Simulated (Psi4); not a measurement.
**C2H3F (SMILES C=CF): PBE0/def2-TZVP**

Aim: the vertical singlet–triplet gap of C2H3F at PBE0/def2-TZVP, from 2 runs. 

The calculation is run with Psi4 1.11.

1 further run of the same task is left out (set aside as unsound or not needed).

**Experimental background.**

NIST CCCBDB quotes, for the gas: dipole moment 1.43 D.

The runs below are set against these values where they give the same quantity.

## (1) The system as given

C2H3F: 6 atoms, total charge 0, spin state singlet. SMILES: `C=CF`. The coordinates come from a PBE0-D4/def2-TZVP relaxation.

Bond lengths: C1–C2 1.316 Å, C2–F3 1.336 Å, C1–H4 1.082 Å, C1–H5 1.081 Å, C2–H6 1.084 Å. Angles: C1–C2–F3 122.3°, C1–C2–H6 125.7°, F3–C2–H6 112.0°, C2–C1–H4 121.6°, C2–C1–H5 119.2°, H4–C1–H5 119.2°.

## (2) Energy and forces at PBE0/def2-TZVP

Contents of calc.dat:

```
memory 1600 MB

molecule {
  0 1
  C     -0.536200     0.076400    -0.442800
  C      0.490000    -0.016300     0.376600
  F      0.966200    -1.192400     0.795500
  H     -1.043900    -0.803300    -0.816600
  H     -0.880200     1.054100    -0.749700
  H      1.046100     0.817400     0.790700
  symmetry c1
  no_reorient
  no_com
}

set {
  basis                def2-TZVP
  puream               true
  e_convergence        1e-09
  d_convergence        1e-08
  scf_type             pk
  dft_radial_points    99
  dft_spherical_points 590
}

energy_value, wavefunction = gradient("pbe0", return_wfn=True)
oeprop(wavefunction, "MAYER_INDICES", "QUADRUPOLE", "LOWDIN_CHARGES")
print_variables()
```

Started as:

```
$ psi4 calc.dat calc.out -n 1
```

calc.out:

```text
[...]
  Running in c1 symmetry.
[...]
  Nuclear repulsion =   67.793297819280994
[...]
  Multiplicity = 1
[...]
  Nalpha       = 12
  Nbeta        = 12
[...]
    Number of basis functions: 111
[...]
   @RKS iter   1:  -177.49982739631938   -3.19074e-01   5.88179e-03 DIIS/ADIIS
[...]
   @RKS iter  11:  -177.70578228012451   -2.33058e-12   1.42776e-09 DIIS
[...]
    Orbital Energies [Eh]
    ---------------------
    Doubly Occupied:
       1A    -24.783442     2A    -10.308790     3A    -10.224169
       4A     -1.263033     5A     -0.799417     6A     -0.632323
       7A     -0.551951     8A     -0.504567     9A     -0.485609
      10A     -0.426585    11A     -0.392462    12A     -0.284687
[...]
  @RKS Final Energy:  -177.70578228012451
   => Energetics <=
    Nuclear Repulsion Energy =             67.7932978192809941
    One-Electron Energy =                -377.6600693955321049
    Two-Electron Energy =                 149.0135228136887804
    DFT Exchange-Correlation Energy =     -16.8525335175621969
    Empirical Dispersion Energy =           0.0000000000000000
    VV10 Nonlocal Energy =                  0.0000000000000000
    Total Energy =                       -177.7057822801245095
[...]
  -Total Gradient:
     Atom            X                  Y                   Z
    ------   -----------------  -----------------  -----------------
       1        0.000068937489    -0.000038413363     0.000055061190
       2       -0.000004516503     0.000041842154    -0.000023453373
       3       -0.000046521924     0.000025333108    -0.000033476843
       4       -0.000007395583    -0.000004744463    -0.000001061220
       5        0.000010727026    -0.000001818804     0.000009569420
       6       -0.000026862326    -0.000012122795    -0.000011475763
[...]
 Multipole Moments:
 ------------------------------------------------------------------------------------
     Multipole            Electronic (a.u.)      Nuclear  (a.u.)        Total (a.u.)
 ------------------------------------------------------------------------------------
 L = 1.  Multiply by 2.5417464519 to convert [e a0] to [Debye]
 Dipole X            :        -14.4051448           14.2496688           -0.1554760
 Dipole Y            :         18.0617151          -17.5797442            0.4819709
 Dipole Z            :        -11.4532352           11.3132234           -0.1400119
 Magnitude           :                                                    0.5254256
 L = 2.  Multiply by 1.3450342976 to convert [e a0^2] to [Debye ang]
 Quadrupole XX       :        -64.9542607           51.8745342          -13.0797264
 Quadrupole XY       :         36.4969732          -35.3419709            1.1550023
[...]
```

Wall time 50 s (1 thread of Intel Xeon Platinum 8259CL at 2.50GHz (Skylake/Cascade Lake), shared host); peak memory 0.63 GiB.

## (3) The triplet, same level

Contents of c2h3f.in:

```
memory 1600 MB

molecule {
  0 3
  C
  C 1 1.316471
  F 2 1.336209 1 122.33772
  H 1 1.082293 2 121.56065 3 0.00027
  H 1 1.080935 4 119.1985 2 -179.996
  H 2 1.084335 1 125.68503 5 0.00785
  symmetry c1
}

set {
  basis def2-TZVP
  reference uks
  puream true
  e_convergence 1e-09
  d_convergence 1e-08
  scf_type pk
  dft_radial_points 99
  dft_spherical_points 590
  maxiter 100
}

e, wfn = gradient('pbe0', return_wfn=True)
oeprop(wfn, 'MULLIKEN_CHARGES', 'WIBERG_LOWDIN_INDICES', 'MAYER_INDICES', title='PBE0')
print_variables()
```

Started as:

```
$ psi4 -n 1 c2h3f.in c2h3f.out
```

c2h3f.out, shortened:

```text
[...]
  Running in c1 symmetry.
[...]
  Nuclear repulsion =   67.793301165398759
[...]
  Multiplicity = 3
[...]
  Nalpha       = 13
  Nbeta        = 11
[...]
    Number of basis functions: 111
[...]
   @UKS iter   1:  -177.31245307667163   -1.31699e-01   6.00251e-03 DIIS/ADIIS
[...]
   @UKS iter  12:  -177.54238326142692   -1.90994e-11   6.63992e-09 DIIS
[...]
   @S^2 Observed:                2.008505460E+00
[...]
  @UKS Final Energy:  -177.54238326142692
   => Energetics <=
    Nuclear Repulsion Energy =             67.7933011653987592
    One-Electron Energy =                -377.3680044868883101
    Two-Electron Energy =                 148.9236101572905113
    DFT Exchange-Correlation Energy =     -16.8912900972278770
    Empirical Dispersion Energy =           0.0000000000000000
    VV10 Nonlocal Energy =                  0.0000000000000000
    Total Energy =                       -177.5423832614269202
[...]
 Multipole Moments:
 ------------------------------------------------------------------------------------
     Multipole            Electronic (a.u.)      Nuclear  (a.u.)        Total (a.u.)
 ------------------------------------------------------------------------------------
 L = 1.  Multiply by 2.5417464519 to convert [e a0] to [Debye]
 Dipole X            :          0.0001325           -0.0002186           -0.0000860
 Dipole Y            :         -2.3363766            2.7445386            0.4081620
 Dipole Z            :          3.0460654           -3.3588691           -0.3128037
 Magnitude           :                                                    0.5142396
[...]
  -Total Gradient:
     Atom            X                  Y                   Z
    ------   -----------------  -----------------  -----------------
       1        0.000000944397     0.012977159449     0.194607183294
       2       -0.000009086415    -0.023472396058    -0.208671956072
       3        0.000001885797     0.007414423989     0.009286271597
       4        0.000002261429    -0.002714131581     0.001938120147
       5       -0.000000554449     0.002679808970     0.002218512290
       6        0.000004559938     0.003124655139     0.000613753942
[...]
  Mulliken Charges: (a.u.)
   Center  Symbol    Alpha    Beta     Spin     Total
       1     C     3.70631  2.59009  1.11623 -0.29640
       2     C     3.46426  2.50263  0.96163  0.03311
       3     F     4.62534  4.53789  0.08746 -0.16323
[...]
```

Wall time 71 s (1 thread of Intel Xeon Platinum 8259CL at 2.50GHz (Skylake/Cascade Lake), shared host); peak memory 0.62 GiB.

## (4) Summary of results

At PBE0/def2-TZVP:

| quantity | value |
| --- | --- |
| singlet: total energy | -177.70578 Eh |
| singlet: dipole moment | 1.34 D |
| singlet: HOMO energy | -7.75 eV |
| singlet: LUMO energy | 0.27 eV |
| singlet: HOMO–LUMO gap | 8.02 eV |
| singlet: largest force on an atom | 0.005 eV/Å |
| triplet: total energy | -177.54238 Eh |
| triplet: dipole moment | 1.31 D |
| triplet: HOMO energy (highest over α and β) | -3.30 eV |
| triplet: ⟨S²⟩ | 2.009 |
| triplet: largest force on an atom | 10.798 eV/Å |
| vertical energy of the triplet above the singlet | 4.446 eV |

In words: At this shape the triplet lies 4.45 eV (429 kJ/mol) above the singlet. At PBE0/def2-TZVP: The measured dipole moment is 1.43 D (NIST CCCBDB); the computed value is 0.09 D (7 %) too low. Mulliken charges (triplet) run from -0.30 on C1 to +0.16 on H4.
